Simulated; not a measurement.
# CH₅Al (singlet): correlated methods under varied settings at a displaced geometry (v1)

Aim: run CH₅Al (singlet) at one geometry under a spread of methods and options, and see what each costs and gives.

Program: an electronic-structure code, Gaussian basis. Level of theory: the settings change from run to run. These are calculated values, not measurements.

18 further runs of the same task are left out: 9 that didn't finish, 9 set aside as unsound or not needed.

### 1 The geometry

The geometry is a PBE0/def2-TZVP stationary point (not a proven minimum) with its atoms shifted at random (size 0.040 Å).

7 atoms, charge 0, spin multiplicity 1.

Atoms are counted from 1 here; the program's logs count them from 0.

Bond lengths: Al1–C2 1.962 Å, Al1–H3 1.604 Å, Al1–H4 1.596 Å, C2–H5 1.112 Å, C2–H6 1.132 Å, C2–H7 1.144 Å. Angles: C2–Al1–H3 117.8°, C2–Al1–H4 119.9°, H3–Al1–H4 122.3°, Al1–C2–H5 117.0°, Al1–C2–H6 111.2°, Al1–C2–H7 110.5°, H5–C2–H6 100.8°, H5–C2–H7 112.0°, H6–C2–H7 104.2°.

### 2 CISD/6-31G

Contents of in.yaml:

```yaml
crystal:
  periodic: [false, false, false]
  atoms:
    - {symbol: Al, position_ang: [0.003190, 0.003418, 0.664725]}
    - {symbol: C, position_ang: [0.002357, -0.019528, -1.297243]}
    - {symbol: H, position_ang: [0.050321, 1.430483, 1.395299]}
    - {symbol: H, position_ang: [-0.052456, -1.369050, 1.476958]}
    - {symbol: H, position_ang: [-0.094840, -1.010760, -1.791144]}
    - {symbol: H, position_ang: [-0.906071, 0.513528, -1.712289]}
    - {symbol: H, position_ang: [0.889567, 0.576999, -1.704778]}
basis:
  gaussian: {orbitals: 6-31G}
correlation: {active_space: {ras: {orbitals: [12, 0, 20], electrons: 24, max_holes: 2, max_particles: 2}, fixed_orbitals: true}}
```

Launch:

```console
$ dft run in.yaml --threads 1 --pin off --events-out ev --progress --plain --max-ram 2393MiB
```

Output:

```text
Functional definition: HF
  name "HF"
  cite "Fock, Z. Phys. 61, 126 (1930) doi:10.1007/BF01340294"
  parent pbe
  exchange = exact_x
  correlation = 0
425 factors; integrals over basis functions are off by at most 2.2e-4 eV
mean field evaluation 1: about -7689.3942 eV, gradient 1.9e1 eV
mean field evaluation 2: about -7689.3942 eV, gradient 1.9e1 eV
mean field evaluation 4: about -7690.4894 eV, gradient 1.5e0 eV
mean field evaluation 8: about -7690.4992 eV, gradient 1.2e-4 eV
mean field -7690.49922115 eV, -282.6206335697 hartree, gradient 2.3e-6 eV, S^2 0.000000; 0 other end points of the search recorded, 0 dependent functions left out
reference -7690.49922115 eV, -282.6206335697 hartree; 12, 12 occupied and 20, 20 virtual orbitals, 425 factors
state -7694.72718338 eV, -282.7760083158 hartree
Total energy: -7694.72718338 eV, -282.7760083158 hartree
```

Wall time 1.9 s (1 thread of Arm Neoverse V2, shared host).

From the report: 83,161 determinants.

### 3 CASSCF(8,7)/6-31G

Edit in.yaml of step 2 so:

```diff
@@ -11,3 +11,3 @@
 basis:
-  gaussian: {orbitals: 6-31G}
-correlation: {active_space: {ras: {orbitals: [12, 0, 20], electrons: 24, max_holes: 2, max_particles: 2}, fixed_orbitals: true}}
+  gaussian: {orbitals: 6-31G, point_charges: [{charge: -1.00, position_ang: [5.161, 0.616, 0.776]}]}
+correlation: {active_space: {window: {electrons: 8, orbitals: 7}, states: [{multiplicity: 1, weights: [0.5, 1, 1, 1]}], root: 0}}
```

Same command.

Output:

```text
Functional definition: HF
  name "HF"
  cite "Fock, Z. Phys. 61, 126 (1930) doi:10.1007/BF01340294"
  parent pbe
  exchange = exact_x
  correlation = 0
743 factors; integrals over basis functions are off by at most 2.3e-7 eV
mean field evaluation 1: about -7689.5656 eV, gradient 1.9e1 eV
mean field evaluation 2: about -7689.5658 eV, gradient 1.9e1 eV
mean field evaluation 4: about -7690.6590 eV, gradient 1.5e0 eV
mean field evaluation 8: about -7690.6690 eV, gradient 1.2e-4 eV
mean field -7690.66898040 eV, -282.6268721069 hartree, gradient 2.2e-6 eV, S^2 0.000000; 0 other end points of the search recorded, 0 dependent functions left out
reference -7690.66898040 eV, -282.6268721069 hartree; 12, 12 occupied and 20, 20 virtual orbitals, 743 factors
state -7690.94204305 eV, -282.6369069745 hartree
state -7685.57514995 eV, -282.4396772907 hartree
state -7684.93040481 eV, -282.4159833440 hartree
state -7682.63178289 eV, -282.3315105462 hartree
Total energy: -7690.94204305 eV, -282.6369069745 hartree
```

It took 4.4 s on 1 thread of Arm Neoverse V2, shared host.

From the report: 1,225 determinants; active occupations (of the averaged states) 2.00, 1.97, 1.69, 1.43, 0.58, 0.29, 0.04.

### 4 CCSD(T)/cc-pVDZ

Edit in.yaml of step 3 so:

```diff
@@ -11,3 +11,6 @@
 basis:
-  gaussian: {orbitals: 6-31G, point_charges: [{charge: -1.00, position_ang: [5.161, 0.616, 0.776]}]}
-correlation: {active_space: {window: {electrons: 8, orbitals: 7}, states: [{multiplicity: 1, weights: [0.5, 1, 1, 1]}], root: 0}}
+  gaussian: {orbitals: cc-pVDZ}
+magnetization: {spin_polarized: true, initial_magnetization: 0}
+hamiltonian: {xc: {name: r2SCAN}}
+correlation: {method: ccsd_t, electrons: outside_noble_gas}
+accuracy: high
```

The command is unchanged.

Output, shortened:

```text
Functional definition: r2SCAN
  name "r2SCAN"
  cite "Furness, Kaplan, Ning, Perdew & Sun, J. Phys. Chem. Lett. 11, 8208 (2020) doi:10.1021/acs.jpclett.0c02405"
  cite "Furness, Kaplan, Ning, Perdew & Sun, J. Phys. Chem. Lett. 11, 9248 (2020) doi:10.1021/acs.jpclett.0c03077"
  parent r2scan
[...]
1322 factors; integrals over basis functions are off by at most 3.6e-9 eV
[...]
mean field -7713.25455229 eV, -283.4568765649 hartree, gradient 2.5e-8 eV, S^2 0.000000; 0 other end points of the search recorded, 0 dependent functions left out
6 core orbitals not correlated: weight in the atoms' cores, before any rotation towards them, 1.000 or more for the frozen orbitals, at most 0.000 for the correlated occupied ones
reference -7691.73348202 eV, -282.6659918202 hartree; 6, 6 occupied and 45, 45 virtual orbitals, 1322 factors
second order -6.22121751 eV of doubles, -0.16904173 eV of singles
cycle   1  -6.99258012 eV  change   -6.1e-1 eV  update   5.8e-2
[...]
cycle  20  -7.25164296 eV  change  -4.9e-11 eV  update  6.8e-10
perturbative correction -0.17458443 eV, -0.0064158595 hartree
Total energy: -7699.15970941 eV, -282.9389006431 hartree
```

Wall time 12 s (1 thread of Arm Neoverse V2, shared host); peak memory 0.31 GiB.

From the report: ⟨S²⟩ of the determinant 0.000 (pure singlet: 0.00); correlation -7.4262 eV; T1 0.013; largest double amplitude 0.04. The orbitals are Kohn-Sham ones, so correlation energy and T1 don't compare with those on Hartree-Fock orbitals.

### 5 CISD/cc-pVDZ

Edit in.yaml of step 4 so:

```diff
@@ -12,5 +12,2 @@
   gaussian: {orbitals: cc-pVDZ}
-magnetization: {spin_polarized: true, initial_magnetization: 0}
-hamiltonian: {xc: {name: r2SCAN}}
-correlation: {method: ccsd_t, electrons: outside_noble_gas}
-accuracy: high
+correlation: {active_space: {ras: {orbitals: [12, 0, 45], electrons: 24, max_holes: 2, max_particles: 2}, fixed_orbitals: true}}
```

Same command.

Output:

```text
Functional definition: HF
  name "HF"
  cite "Fock, Z. Phys. 61, 126 (1930) doi:10.1007/BF01340294"
  parent pbe
  exchange = exact_x
  correlation = 0
526 factors; integrals over basis functions are off by at most 1.0e-3 eV
mean field evaluation 1: about -7690.5372 eV, gradient 2.2e1 eV
mean field evaluation 2: about -7690.5382 eV, gradient 2.2e1 eV
mean field evaluation 4: about -7691.9807 eV, gradient 1.9e0 eV
mean field evaluation 8: about -7691.9973 eV, gradient 2.2e-4 eV
mean field -7691.99731488 eV, -282.6756874986 hartree, gradient 1.5e-6 eV, S^2 0.000000; 0 other end points of the search recorded, 0 dependent functions left out
reference -7691.99731488 eV, -282.6756874986 hartree; 12, 12 occupied and 45, 45 virtual orbitals, 526 factors
state -7698.66819916 eV, -282.9208379744 hartree
Total energy: -7698.66819916 eV, -282.9208379744 hartree
```

It took 17 s on 1 thread of Arm Neoverse V2, shared host; peak memory 0.3 GiB.

From the report: 423,361 determinants.

### 6 CISD/cc-pVDZ

Edit in.yaml of step 5 so:

```diff
@@ -13 +13,2 @@
 correlation: {active_space: {ras: {orbitals: [12, 0, 45], electrons: 24, max_holes: 2, max_particles: 2}, fixed_orbitals: true}}
+scf: {lower_state_search: off}
```

Launched as before.

Output:

```text
Functional definition: HF
  name "HF"
  cite "Fock, Z. Phys. 61, 126 (1930) doi:10.1007/BF01340294"
  parent pbe
  exchange = exact_x
  correlation = 0
these checks for a lower state are left out or cut short: stability, starts, cluster_reference, orbital_swaps, neighbouring_geometries, increment
526 factors; integrals over basis functions are off by at most 1.0e-3 eV
mean field evaluation 1: about -7690.5372 eV, gradient 2.2e1 eV
mean field evaluation 2: about -7690.5382 eV, gradient 2.2e1 eV
mean field evaluation 4: about -7691.9807 eV, gradient 1.9e0 eV
mean field evaluation 8: about -7691.9973 eV, gradient 2.2e-4 eV
mean field -7691.99731488 eV, -282.6756874986 hartree, gradient 1.5e-6 eV, S^2 0.000000; 0 other end points of the search recorded, 0 dependent functions left out
reference -7691.99731488 eV, -282.6756874986 hartree; 12, 12 occupied and 45, 45 virtual orbitals, 526 factors
state -7698.66819916 eV, -282.9208379744 hartree
Total energy: -7698.66819916 eV, -282.9208379744 hartree
Checks for a lower state left out: stability, starts, cluster_reference, orbital_swaps, neighbouring_geometries, increment
```

Run time: 17 s. Hardware: 1 thread of Arm Neoverse V2, shared host; peak memory 0.3 GiB.

From the report: 423,361 determinants.

### 7 The runs in one table

Where basis and cores are those of an earlier RCCSDT(Q)/cc-pVDZ run (-7699.2304 eV), and the state is the same kind, the miss against it is given.

```csv
level,correlated,functions,energy (eV),from RCCSDT(Q) (meV),time
CISD/6-31G,all,32,-7694.7272,,1.9 s
"CASSCF(8,7)/6-31G (lowest root of an average, beside a point charge)",,32,-7690.9420,,4.4 s
CCSD(T)/cc-pVDZ (on r2SCAN orbitals),outside noble gas,57,-7699.1597,70.7,12 s
CISD/cc-pVDZ,all,57,-7698.6682,,17 s
CISD/cc-pVDZ,all,57,-7698.6682,,17 s
```

### 8 What came out

| quantity | value |
| --- | --- |
| runs | 5 |
| quickest | CISD/6-31G, 1.9 s |
| slowest | CISD/cc-pVDZ, 17 s |

In words: Total energies in different bases, with other cores or another treatment of relativity can't be set against each other. Cores frozen from Kohn-Sham orbitals shift the total energy.
